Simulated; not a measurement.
The molecule NH, multiplicity 3 (the spin of the measured ground state).

Seven points along R, fitted to fifth degree in 1/R; most abundant isotopes. Runs in def2 and cc sets follow the lowest solution found near the PBE0 minimum.

Cores are frozen in the correlated methods. CBS(a, b) extrapolates the correlation energy as X⁻³ and adds the Hartree–Fock energy of set b.

The values were computed with an electronic-structure code (Gaussian basis) for Hartree–Fock, density functionals and correlated methods.

Quantity: ω_e, from seven points a level.

Costs are ratios of core time to PBE/def2-TZVPP (roughly 4 s), for whole runs (searches for the state included, and forces where a run took them) on one shared machine, so rough; each error counts from the measured 3282.7 cm⁻¹ [Irikura, J. Phys. Chem. Ref. Data 36, 389 (2007)].

A star marks coupled-cluster runs past 200 virtual orbitals, where the program's memory plan changes under this machine's limit, so their costs aren't comparable with smaller runs.

| level | basis functions | cost | error (cm⁻¹) |
|---|---|---|---|
| PBE/def2-TZVPP | 45 | ×1 | -111 |
| CAM-B3LYP/def2-TZVPP | 45 | ×1 | 21 |
| B97M-V/def2-TZVPP | 45 | ×2 | 20 |
| wB97M-V/def2-TZVPP | 45 | ×2 | 51 |
| wB97X-V/def2-TZVPP | 45 | ×2 | 27 |
| CCSD(T)/def2-TZVPP | 45 | ×3 | -12 |
| CCSD(T)/aug-cc-pVTZ | 69 | ×6 | -19 |
| CCSD(T)/def2-QZVPP | 87 | ×10 | 3 |
| CCSD(T)/CBS(def2-TZVPP, def2-QZVPP) | - | ×10 | 10 |
| CCSD(T)/aug-cc-pVQZ | 126 | ×30 | -1 |
| CCSD(T)/aug-cc-pV5Z | 207 | ×600* | 2 |
| CCSD(T)/CBS(aug-cc-pVQZ, aug-cc-pV5Z) | - | ×600* | 4 |

What the step from CCSD(T)/aug-cc-pVTZ to CCSD(T)/aug-cc-pVQZ costs and buys: 69 to 126 functions, cost ×6 (rough); the error goes from -19 to -1 cm⁻¹.

The program is a first-principles code.
